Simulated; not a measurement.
**Question.** CdGa$_{2}$Se$_{4}$ in space group I-4 (No. 82; Cd on 2a, Ga on 2d, Ga on 2b, Se on 8g) is relaxed with PBEsol (plane waves, PAW). What lattice parameters of the conventional cell result?

**Answer.** a = 5.725 Å, c = 10.785 Å.

**Question.** Give the free coordinates with the occupied sites.

**Answer.** In one choice of origin and axes:

```tsv
atom	site	symmetry	x	y	z
Cd	2a	-4..	0.0000	0.0000	0.0000
Ga	2d	-4..	0.5000	0.0000	0.2500
Ga	2b	-4..	0.0000	0.0000	0.5000
Se	8g	1	0.2229	0.2445	0.3601
```

**Question.** Is it a metal or does it have a gap at this level?

**Answer.** A gap of 1.37 eV, direct.

Measured, for comparison: gap (eV) 2.43 [temperature not stated; as given in Sangtae Kim, Miso Lee, Changho Hong et al., Scientific Data (2020), doi:10.1038/s41597-020-00723-8] against 1.37 (1.23 with spin–orbit coupling); HSE06 2.40. The calculation is for a static lattice.

The workflow started from a Materials Project entry (that database holds measured and hypothetical structures alike); the Crystallography Open Database files this formula in space group No. 82, but the cells were not matched. Whether it is the stable phase at ambient conditions was not checked. Symmetry was held in the PBEsol relaxation; whether a distortion lowers the energy is not shown. Scalar-relativistic: spin–orbit coupling is off unless named, which matters more the heavier the elements.

Potentials: the later of the program's two PAW sets.
